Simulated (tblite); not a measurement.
**C3H3N (acrylonitrile) at GFN2-xTB**

Aim: the vertical ionisation energy of C3H3N (acrylonitrile) at GFN2-xTB, from 2 runs. 

Program for the calculation: tblite 0.8.0.

11 further runs of the same task are left out: 11 set aside as unsound or not needed.

**The experiment to reproduce.**

NIST CCCBDB quotes, for the gas: dipole moment 3.87 D.

The runs below are set against these values where they give the same quantity.

## (1) The molecule

C3H3N: 7 atoms, total charge 0, spin state singlet. As SMILES, `C=CC#N`. The shape is that of a PBE0-D4/def2-TZVP optimisation.

Bond lengths: C1–C2 1.329 Å, C2–C3 1.423 Å, C3–N4 1.152 Å, C1–H5 1.083 Å, C1–H6 1.083 Å, C2–H7 1.085 Å. Angles: C1–C2–C3 122.7°, C2–C3–N4 178.9°, C1–C2–H7 121.5°, C3–C2–H7 115.8°, C2–C1–H5 121.6°, C2–C1–H6 120.6°, H5–C1–H6 117.9°.

## (2) Energy and gradient at GFN2-xTB

script.py

```python
"""GFN2-xTB energy and gradient"""
import json
import numpy as np
from tblite.interface import Calculator

symbols = ["C", "C", "C", "N", "H", "H", "H"]
numbers = np.array([6, 6, 6, 7, 1, 1, 1])
positions = np.array([  # bohr
    [-1.022039, 1.567622, -0.662462],
    [0.702184, 0.198837, 0.546906],
    [0.781062, -2.486653, 0.413529],
    [0.878949, -4.659592, 0.331420],
    [-2.465393, 0.692944, -1.820373],
    [-1.021397, 3.608262, -0.514969],
    [2.146634, 1.078561, 1.705950],
])

calculator = Calculator("GFN2-xTB", numbers, positions, charge=0, uhf=0)
calculator.set("accuracy", 0.1)
calculator.add("spin-polarization", 1.0)
sp = calculator.singlepoint()

print(f"total energy: {sp.get('energy') * 627.5095:.8f} kcal/mol")
eps = np.atleast_2d(sp.get("orbital-energies")) * 27.211386
occ = np.atleast_2d(sp.get("orbital-occupations"))
filled = occ.sum(axis=0) if eps.shape[0] == 1 else occ[0]
homo = np.nonzero(filled > 0.5)[0].max()
print("  MO   occupation   energy/eV")
for i in range(max(0, homo - 4), min(eps.shape[1], homo + 5)):
    print(f"{i + 1:4d} {filled[i]:10.4f} {eps[0, i]:12.4f}")
mu = sp.get("dipole") * 2.541746
print(f"Dipole moment: {np.linalg.norm(mu):.4f} D, components " + " ".join(f"{c:.4f}" for c in mu))
q = sp.get("charges")
g = sp.get("gradient")
print("atom     charge      dE/dx        dE/dy        dE/dz   (Eh/bohr)")
for i, s in enumerate(symbols):
    print(f"{s:<2}{i + 1:<3} {q[i]:9.4f} {g[i, 0]:12.7f} {g[i, 1]:12.7f} {g[i, 2]:12.7f}")
print(f"gradient norm {np.linalg.norm(g):.6f} Eh/bohr")
out = {k: np.asarray(sp.get(k)).tolist() for k in ("energy", "gradient", "charges", "dipole", "orbital-energies", "orbital-occupations")}
out.update(symbols=symbols, positions=(positions * 0.529177210903).tolist())
json.dump(out, open("results.json", "w"))
```

Command:

```bash
python script.py
```

The log of the run:

```text
------------------------------------------------------------
  cycle        total energy    energy error   density error
------------------------------------------------------------
      1     -10.68268425128  -1.0909333E+01   1.8886734E-01
      2     -10.70847565008  -2.5791399E-02   1.2069376E-01
      3     -10.75683426012  -4.8358610E-02   8.3365216E-02
      4     -10.79010701747  -3.3272757E-02   9.1242775E-03
      5     -10.79067467983  -5.6766236E-04   5.1695977E-03
      6     -10.79070296222  -2.8282387E-05   3.5300972E-03
      7     -10.79082337730  -1.2041508E-04   5.5003569E-04
      8     -10.79082678415  -3.4068513E-06   9.7942831E-05
      9     -10.79082678015   3.9985597E-09   6.2593778E-05
     10     -10.79082680609  -2.5938286E-08   1.7333511E-05
     11     -10.79082680961  -3.5229046E-09   1.8060875E-06
------------------------------------------------------------

 total:                                   0.004 sec
total energy: -6771.34633589 kcal/mol
  MO   occupation   energy/eV
   6     1.0000     -13.7067
   7     1.0000     -13.2163
   8     1.0000     -12.7540
   9     1.0000     -12.0164
  10     1.0000     -11.6626
  11     0.0000      -7.6801
  12     0.0000      -5.8056
  13     0.0000      -4.0337
  14     0.0000       2.5012
Dipole moment: 3.7281 D, components -0.3509 3.7116 0.0010
atom     charge      dE/dx        dE/dy        dE/dz   (Eh/bohr)
C 1     -0.0595    0.0001562   -0.0000564    0.0001143
C 2     -0.0173    0.0005978    0.0062573    0.0008993
C 3      0.1166   -0.0012744    0.0045699   -0.0006327
N 4     -0.2231    0.0009985   -0.0147004   -0.0003015
H 5      0.0608   -0.0023715   -0.0024838   -0.0019797
H 6      0.0568    0.0012975    0.0039236    0.0012697
H 7      0.0657    0.0005959    0.0024899    0.0006305
gradient norm 0.017939 Eh/bohr
```

Run time: 0.2 s. Hardware: 1 thread of Arm Neoverse N1, shared host.

## (3) The doublet cation at the same level

run.py

```python
import json
import numpy as np
from ase import Atoms
from ase.units import Bohr
from tblite.ase import TBLite
from ase.units import kJ, mol as mol_
from ase.units import Debye

atoms = Atoms(["C", "C", "C", "N", "H", "H", "H"], positions=Bohr * np.array([
    [-1.022039, 1.567622, -0.662462],
    [0.702184, 0.198837, 0.546906],
    [0.781062, -2.486653, 0.413529],
    [0.878949, -4.659592, 0.331420],
    [-2.465393, 0.692944, -1.820373],
    [-1.021397, 3.608262, -0.514969],
    [2.146634, 1.078561, 1.705950],
]))
start = atoms.get_positions()

atoms.calc = TBLite(
    method="GFN2-xTB",
    charge=1,
    multiplicity=2,
    accuracy=0.1,
    spin_polarization=1.0,
    verbosity=0,
)
print(f"Potential energy: {atoms.get_potential_energy() / (kJ / mol_):.6f} kJ/mol")
print(f"Dipole: {np.linalg.norm(atoms.get_dipole_moment()) / Debye:.4f} D")
print("Charges:", np.round(atoms.get_charges(), 4))
print("Forces (eV/angstrom):")
for a, F in zip(atoms, atoms.get_forces()):
    print(f"{a.symbol:<2} {F[0]:11.6f} {F[1]:11.6f} {F[2]:11.6f}")
json.dump(dict(energy=atoms.get_potential_energy(), forces=atoms.get_forces().tolist(), dipole=atoms.get_dipole_moment().tolist(), charges=atoms.get_charges().tolist(),
               symbols=atoms.get_chemical_symbols(), start=start.tolist(), final=atoms.positions.tolist()), open("results.json", "w"))
```

Command:

```bash
python run.py
```

The log of the run:

```text
Potential energy: -26852.513593 kJ/mol
Dipole: 0.8427 D
Charges: [-0.0126  0.0414  0.1829  0.1247  0.2112  0.2245  0.228 ]
Forces (eV/angstrom):
C     0.810247   -0.846451    0.553647
C    -0.942054    0.004518   -0.714130
C     0.443021   -1.045186    0.261213
N    -0.171958    1.622092   -0.013873
H    -0.279699    0.228065   -0.195965
H    -0.198128    0.238579   -0.132932
H     0.338570   -0.201615    0.242041
```

Wall time 0.26 s (1 thread of Arm Neoverse N1, shared host).

## (4) Summary of results

Level: GFN2-xTB.

| quantity | value |
| --- | --- |
| singlet C3H3N: total energy | -10.79083 Eh |
| singlet C3H3N: dipole moment | 3.73 D |
| singlet C3H3N: HOMO energy | -11.66 eV |
| singlet C3H3N: LUMO energy | -7.68 eV |
| singlet C3H3N: HOMO–LUMO gap | 3.98 eV |
| singlet C3H3N: largest force on an atom | 0.758 eV/Å |
| doublet cation: total energy | -10.22758 Eh |
| doublet cation: largest force on an atom | 1.631 eV/Å |
| vertical ionisation energy (to the doublet cation) | 15.327 eV |

The vertical ionisation energy comes to 15.33 eV (1479 kJ/mol). The largest force (singlet C3H3N) is 0.76 eV/Å: the shape isn't a stationary point for this species at this level. No empirical shift is applied, and without it xTB methods put this difference several eV too high. Mulliken charges (singlet C3H3N) run from -0.22 on N4 to +0.12 on C3. The measured dipole moment is 3.87 D (NIST CCCBDB); the computed value is 0.14 D (4 %) too low.
